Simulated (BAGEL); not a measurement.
**C4H4O (furan) at PBE0/def2-SVP (density fitting with qzvpp-jkfit)**

What is the energy change on altering one bond length of C4H4O (furan) at PBE0/def2-SVP (density fitting with qzvpp-jkfit)? 

The results are computed with BAGEL 1.2.2.

2 further runs of the same task are left out: 2 set aside as unsound or not needed.

**Experimental background.**

NIST CCCBDB quotes, for the gas: dipole moment 0.66 D.

The runs below are set against these values where they give the same quantity.

### 1 The system as given

The species is C4H4O (9 atoms), meant as a singlet with charge 0. As SMILES, `c1ccoc1`. The coordinates come from a PBE0-D4/def2-TZVP relaxation.

Bond lengths: C1–C2 1.427 Å, C2–C3 1.353 Å, C3–O4 1.351 Å, C1–C5 1.353 Å, O4–C5 1.351 Å, C1–H6 1.078 Å, C2–H7 1.078 Å, C3–H8 1.077 Å, C5–H9 1.077 Å. Some angles: C1–C2–C3 106.0°, C2–C1–C5 106.0°, C2–C3–O4 110.5°, C3–O4–C5 107.0°, C1–C5–O4 110.5°, C1–C2–H7 127.6°, C3–C2–H7 126.5°, C2–C1–H6 127.6°, C5–C1–H6 126.5°, C2–C3–H8 133.4°.

### 2 The energy at PBE0/def2-SVP (density fitting with qzvpp-jkfit)

Input file job.json:

```json
{ "bagel": [

{
  "title": "molecule",
  "basis": "svp",
  "df_basis": "qzvpp-jkfit",
  "angstrom": true,
  "geometry": [
    { "atom": "C", "xyz": [       0.281100,       0.977400,      -0.084000 ] },
    { "atom": "C", "xyz": [       0.817600,      -0.248800,      -0.579600 ] },
    { "atom": "C", "xyz": [      -0.000500,      -1.224800,      -0.122600 ] },
    { "atom": "O", "xyz": [      -1.001000,      -0.697400,       0.616400 ] },
    { "atom": "C", "xyz": [      -0.817300,       0.641100,       0.630900 ] },
    { "atom": "H", "xyz": [       0.663600,       1.973100,      -0.240900 ] },
    { "atom": "H", "xyz": [       1.694300,      -0.382300,      -1.192800 ] },
    { "atom": "H", "xyz": [      -0.006600,      -2.296600,      -0.230700 ] },
    { "atom": "H", "xyz": [      -1.542600,       1.212000,       1.186300 ] }
  ]
},

{
  "title": "ks",
  "xc_func": "pbe0"
},

{
  "title": "print",
  "file": "orbitals.molden",
  "orbitals": true
}

]}
```

Started as:

```console
$ BAGEL_NUM_THREADS=1 BAGEL job.json > job.out
```

What it wrote:

```text
* using 1 threads per process

  ===============================================================
  ===============================================================

  *** Geometry ***

  { "atom" : "C", "xyz" : [      0.531202,      1.847018,     -0.158737 ] },
  { "atom" : "C", "xyz" : [      1.545040,     -0.470164,     -1.095285 ] },
  { "atom" : "C", "xyz" : [     -0.000945,     -2.314537,     -0.231680 ] },
  { "atom" : "O", "xyz" : [     -1.891616,     -1.317895,      1.164827 ] },
  { "atom" : "C", "xyz" : [     -1.544473,      1.211503,      1.192228 ] },
  { "atom" : "H", "xyz" : [      1.254022,      3.728619,     -0.455235 ] },
  { "atom" : "H", "xyz" : [      3.201763,     -0.722442,     -2.254065 ] },
  { "atom" : "H", "xyz" : [     -0.012472,     -4.339945,     -0.435960 ] },
  { "atom" : "H", "xyz" : [     -2.915092,      2.290348,      2.241782 ] },

  Number of auxiliary basis functions:      449

  Since a DF basis is specified, we compute 2- and 3-index integrals:
    o Being stored without compression. Storage requirement is 0.029 GB

  Number of basis functions:       90
  Number of electrons      :       36

    * METHOD: MOLECULE                             0.18

  *** Kohn-Sham DFT ***

    * Removing 18059 points whose weight is below 1.00e-10
    * Grid points: 116095

  === Nuclear Repulsion ===
   161.7916438937

       - DIIS with orbital gradients will be used.

  === KS iteration (pbe0 / svp) ===
      0       -195.79350375          0.16254472           0.33
      1       -182.65763177          0.17677899           0.32
      2       -182.06917684          0.23262360           0.32
      3       -221.58296533          0.10894014           0.32
      4       -228.67000614          0.03909677           0.32
      5       -229.39787865          0.02046195           0.32
      6       -229.43924653          0.01677517           0.32
      7       -229.58995142          0.00234250           0.32
      8       -229.59154786          0.00155756           0.32
      9       -229.59277657          0.00009286           0.32
     10       -229.59278034          0.00001276           0.32
     11       -229.59278040          0.00000626           0.32
     12       -229.59278042          0.00000282           0.31
     13       -229.59278043          0.00000035           0.31
     14       -229.59278043          0.00000035           0.31
     15       -229.59278043          0.00000006           0.32
     16       -229.59278043          0.00000002           0.32
     17       -229.59278043          0.00000001           0.32
    * SCF iteration converged.

    * Permanent dipole moment:
           (   -0.160748,    -0.110120,     0.098348) a.u.

    * METHOD: KS                                   6.32

    * METHOD: PRINT                                0.01

  ===============================================================
```

Run time: 6.9 s. Hardware: 1 thread of Arm Neoverse V2, shared host; peak memory 0.47 GiB.

### 3 The distorted shape

Input file input.json:

```json
{ "bagel": [

{
  "title": "molecule",
  "basis": "svp",
  "df_basis": "qzvpp-jkfit",
  "angstrom": "true",
  "geometry": [
    { "atom": "C", "xyz": [    0.643772,    0.691933,   -0.361717 ] },
    { "atom": "C", "xyz": [    1.180272,   -0.534267,   -0.857317 ] },
    { "atom": "C", "xyz": [    0.362172,   -1.510267,   -0.400317 ] },
    { "atom": "O", "xyz": [   -0.638328,   -0.982867,    0.338683 ] },
    { "atom": "C", "xyz": [   -0.454628,    0.355633,    0.353183 ] },
    { "atom": "H", "xyz": [    1.026272,    1.687633,   -0.518617 ] },
    { "atom": "H", "xyz": [    2.056972,   -0.667767,   -1.470517 ] },
    { "atom": "H", "xyz": [    0.356072,   -2.582067,   -0.508417 ] },
    { "atom": "H", "xyz": [   -1.542600,    1.212000,    1.186300 ] }
  ]
},
{
  "title": "ks",
  "xc_func": "pbe0"
},
{
  "title": "print",
  "file": "orbitals.molden",
  "orbitals": "true"
}

]}
```

Started as:

```console
$ BAGEL_NUM_THREADS=1 BAGEL input.json > input.out
```

What it wrote:

```text
* using 1 threads per process

  ===============================================================
  ===============================================================

  *** Geometry ***

  { "atom" : "C", "xyz" : [      1.216553,      1.307564,     -0.683546 ] },
  { "atom" : "C", "xyz" : [      2.230391,     -1.009618,     -1.620094 ] },
  { "atom" : "C", "xyz" : [      0.684406,     -2.853991,     -0.756489 ] },
  { "atom" : "O", "xyz" : [     -1.206265,     -1.857349,      0.640018 ] },
  { "atom" : "C", "xyz" : [     -0.859122,      0.672049,      0.667419 ] },
  { "atom" : "H", "xyz" : [      1.939373,      3.189164,     -0.980044 ] },
  { "atom" : "H", "xyz" : [      3.887114,     -1.261897,     -2.778874 ] },
  { "atom" : "H", "xyz" : [      0.672879,     -4.879399,     -0.960769 ] },
  { "atom" : "H", "xyz" : [     -2.915092,      2.290348,      2.241782 ] },

  Number of auxiliary basis functions:      449

  Since a DF basis is specified, we compute 2- and 3-index integrals:
    o Being stored without compression. Storage requirement is 0.029 GB

  Number of basis functions:       90
  Number of electrons      :       36

    * METHOD: MOLECULE                             0.18

  *** Kohn-Sham DFT ***

    * Removing 17507 points whose weight is below 1.00e-10
    * Grid points: 116647

  === Nuclear Repulsion ===
   159.8547914405

       - DIIS with orbital gradients will be used.

  === KS iteration (pbe0 / svp) ===
      0       -195.89348536          0.16190044           0.32
      1       -182.04940675          0.17222581           0.31
      2       -181.38420360          0.22533179           0.31
      3       -221.41746277          0.10901250           0.31
      4       -228.30091565          0.04410904           0.31
      5       -229.16527044          0.02621716           0.30
      6       -229.33161765          0.01780543           0.31
      7       -229.49758014          0.00505785           0.30
      8       -229.50904238          0.00187831           0.30
      9       -229.51089119          0.00046171           0.30
     10       -229.51099601          0.00014734           0.30
     11       -229.51100457          0.00006721           0.30
     12       -229.51100682          0.00002629           0.30
     13       -229.51100716          0.00000856           0.30
     14       -229.51100719          0.00000399           0.30
     15       -229.51100720          0.00000067           0.30
     16       -229.51100720          0.00000044           0.30
     17       -229.51100720          0.00000014           0.30
     18       -229.51100720          0.00000011           0.30
     19       -229.51100720          0.00000006           0.30
     20       -229.51100720          0.00000001           0.30
    * SCF iteration converged.

    * Permanent dipole moment:
           (   -0.202468,    -0.069056,     0.131122) a.u.

    * METHOD: KS                                   6.95

    * METHOD: PRINT                                0.01

  ===============================================================
```

Run time: 7.5 s. Hardware: 1 thread of Arm Neoverse V2, shared host; peak memory 0.47 GiB.

### 4 What came out

Level: PBE0/def2-SVP (density fitting with qzvpp-jkfit).

| quantity | value |
| --- | --- |
| first shape: total energy | -229.59278 Eh |
| first shape: dipole moment | 0.55 D |
| first shape: HOMO energy | -6.66 eV |
| first shape: LUMO energy | 0.49 eV |
| first shape: HOMO–LUMO gap | 7.15 eV |
| distorted shape: total energy | -229.51101 Eh |
| distorted shape: dipole moment | 0.64 D |
| distorted shape: HOMO energy | -6.73 eV |
| distorted shape: LUMO energy | -0.50 eV |
| distorted shape: HOMO–LUMO gap | 6.23 eV |
| energy change with the C5–H9 bond stretched from 1.077 to 1.616 Å | 2.225 eV |

What this shows: With the C5–H9 bond stretched from 1.077 to 1.616 Å the energy rises by 2.23 eV (215 kJ/mol). The first shape isn't relaxed at this level, so the change isn't measured from a minimum. Experiment gives 0.66 D for the dipole moment (NIST CCCBDB), so the computed value is 0.11 D (16 %) too low.
